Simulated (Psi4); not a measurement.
**HNC (hydrogen isocyanide) at wB97M-V/aug-cc-pVTZ**

Aim: the vertical electron affinity of HNC (hydrogen isocyanide) at wB97M-V/aug-cc-pVTZ, from 2 runs. 

The results are computed with Psi4 1.11.

**What was measured.**

NIST CCCBDB quotes, for the gas: dipole moment 3.05 D.

How close the calculation comes is told below.

### Step 1. The molecule

The species is HNC (3 atoms), meant as a singlet with charge 0. SMILES: `[C-]#[NH+]`. The shape is that of a PBE0-D4/def2-TZVP optimisation.

Bond lengths: C1–N2 1.163 Å, N2–H3 0.997 Å. Angles: C1–N2–H3 180.0°.

### Step 2. A single-point energy at wB97M-V/aug-cc-pVTZ

input.inp

```
memory 2200 MB

molecule {
  C     -0.623470     0.883520    -0.241540
  N      0.031410    -0.044070     0.012200
  H      0.592060    -0.839450     0.229340
  units angstrom
  symmetry c1
  no_reorient
  no_com
}

set basis aug-cc-pVTZ
set puream true
set e_convergence 1e-09
set d_convergence 1e-08
set scf_type pk
set dft_radial_points 99
set dft_spherical_points 590

e_tot = energy('wb97m-v')
print_variables()
```

On the command line:

```bash
$ psi4 input.inp input.out -n 1
```

input.out:

```text
[...]
  Running in c1 symmetry.
[...]
  Nuclear repulsion =   24.287414571477516
[...]
  Multiplicity = 1
[...]
  Nalpha       = 7
  Nbeta        = 7
[...]
    Number of basis functions: 115
[...]
   @RKS iter   1:   -93.33545189301928   -6.98472e-01   3.85937e-03 DIIS/ADIIS
[...]
   @RKS iter   9:   -93.41070952075502   -3.94067e-11   6.10638e-09 DIIS
[...]
    Orbital Energies [Eh]
    ---------------------
    Doubly Occupied:
       1A    -14.548885     2A    -10.401529     3A     -1.081488
       4A     -0.782134     5A     -0.489470     6A     -0.489470
       7A     -0.430259
[...]
  @RKS Final Energy:   -93.41070952075502
   => Energetics <=
    Nuclear Repulsion Energy =             24.2874145714775160
    One-Electron Energy =                -173.3394043270517102
    Two-Electron Energy =                  64.5473275411331144
    DFT Exchange-Correlation Energy =      -8.9643140220327702
    Empirical Dispersion Energy =           0.0000000000000000
    VV10 Nonlocal Energy =                  0.0582667157188240
    Total Energy =                        -93.4107095207550202
[...]
 Multipole Moments:
 ------------------------------------------------------------------------------------
     Multipole            Electronic (a.u.)      Nuclear  (a.u.)        Total (a.u.)
 ------------------------------------------------------------------------------------
 L = 1.  Multiply by 2.5417464519 to convert [e a0] to [Debye]
 Dipole X            :          6.2083929           -5.5348000            0.6735929
 Dipole Y            :         -8.8034383            7.8483727           -0.9550656
 Dipole Z            :          2.4048158           -2.1438943            0.2609215
 Magnitude           :                                                    1.1974797
[...]
```

It took 33 s on 1 thread of Intel Xeon Platinum 8488C (Sapphire Rapids), shared host; peak memory 0.98 GiB.

### Step 3. The doublet anion

chn_ase.py

```python
import numpy as np
from ase.calculators.psi4 import Psi4
from ase import Atoms

atoms = Atoms(['C', 'N', 'H'], positions=[
    [-0.623470, 0.883520, -0.241540],
    [0.031410, -0.044070, 0.012200],
    [0.592060, -0.839450, 0.229340],
])
calc = Psi4(atoms=atoms, method='wb97m-v', basis='aug-cc-pVTZ', memory='2200MB', num_threads=1, charge=-1, multiplicity=2, label='calc', reference='uks')
calc.psi4.set_options({'puream': True, 'e_convergence': 1e-09, 'd_convergence': 1e-08, 'scf_type': 'pk', 'dft_radial_points': 99, 'dft_spherical_points': 590, 'maxiter': 100})
atoms.calc = calc

print(f'energy: {atoms.get_potential_energy():.6f} eV')
```

On the command line:

```bash
$ python chn_ase.py
```

calc.dat:

```text
[...]
  Running in c1 symmetry.
[...]
  Nuclear repulsion =   24.287414571477516
[...]
  Multiplicity = 2
[...]
  Nalpha       = 8
  Nbeta        = 7
[...]
    Number of basis functions: 115
[...]
   @UKS iter   1:   -93.04337380826134   -4.06394e-01   6.16808e-03 ADIIS/DIIS
[...]
   @UKS iter  33:   -93.38488877874627   -1.71951e-12   6.21846e-09 DIIS
[...]
   @S^2 Observed:                7.503208817E-01
[...]
    Orbital Energies [Eh]
    ---------------------
    Alpha Occupied:
       1A    -14.395811     2A    -10.250461     3A     -0.928542
       4A     -0.620459     5A     -0.338169     6A     -0.338169
       7A     -0.292730     8A      0.036084
    Alpha Virtual:
       9A      0.136613    10A      0.161861    11A      0.164741
      12A      0.164741    13A      0.199602    14A      0.203447
      15A      0.203447    16A      0.256636    17A      0.256636
      18A      0.279045    19A      0.300260    20A      0.312607
      21A      0.312607    22A      0.354029    23A      0.398582
      24A      0.398583    25A      0.459634    26A      0.485486
[...]
  @UKS Final Energy:   -93.38488877874627
   => Energetics <=
    Nuclear Repulsion Energy =             24.2874145714775160
    One-Electron Energy =                -175.4438051806949943
    Two-Electron Energy =                  66.6850340780373045
    DFT Exchange-Correlation Energy =      -8.9745400860666411
    Empirical Dispersion Energy =           0.0000000000000000
    VV10 Nonlocal Energy =                  0.0610078385005492
    Total Energy =                        -93.3848887787462729
  UHF NO Occupations:
  HONO-2 :    6  A 1.9999803
  HONO-1 :    7  A 1.9998865
[...]
 Multipole Moments:
 ------------------------------------------------------------------------------------
     Multipole            Electronic (a.u.)      Nuclear  (a.u.)        Total (a.u.)
 ------------------------------------------------------------------------------------
 L = 1.  Multiply by 2.5417464519 to convert [e a0] to [Debye]
 Dipole X            :         -2.6327157            0.7779449           -1.8547708
 Dipole Y            :          3.7340413           -1.1030397            2.6310016
 Dipole Z            :         -1.0197178            0.3013419           -0.7183760
 Magnitude           :                                                    3.2982432
[...]
```

On the terminal:

```text
energy: -2541.132257 eV
```

Wall time 2.2 min (1 thread of Intel Xeon Platinum 8488C (Sapphire Rapids), shared host); peak memory 0.99 GiB.

### Step 4. Summary of results

Level: wB97M-V/aug-cc-pVTZ.

| quantity | value |
| --- | --- |
| singlet HNC: total energy | -93.41071 Eh |
| singlet HNC: dipole moment | 3.04 D |
| singlet HNC: HOMO energy | -11.71 eV |
| singlet HNC: LUMO energy | 0.19 eV |
| singlet HNC: HOMO–LUMO gap | 11.90 eV |
| doublet anion: total energy | -93.38489 Eh |
| doublet anion: HOMO energy (highest over α and β) | 0.98 eV |
| doublet anion: LUMO energy (lowest over α and β) | 3.72 eV |
| doublet anion: ⟨S²⟩ | 0.750 |
| vertical electron affinity (to the doublet anion) | -0.703 eV |

**Reading.** The anion lies 0.70 eV (16.2 kcal/mol) above the neutral: the electron isn't bound at this level, and such a value depends on the basis. At wB97M-V/aug-cc-pVTZ: The measured dipole moment is 3.05 D (NIST CCCBDB); the computed value is within 0.01 D. The HOMO (doublet anion) lies at positive energy, 0.98 eV, from the functional's self-interaction, a short basis or an electron that isn't bound; only total energies against the neutral tell.
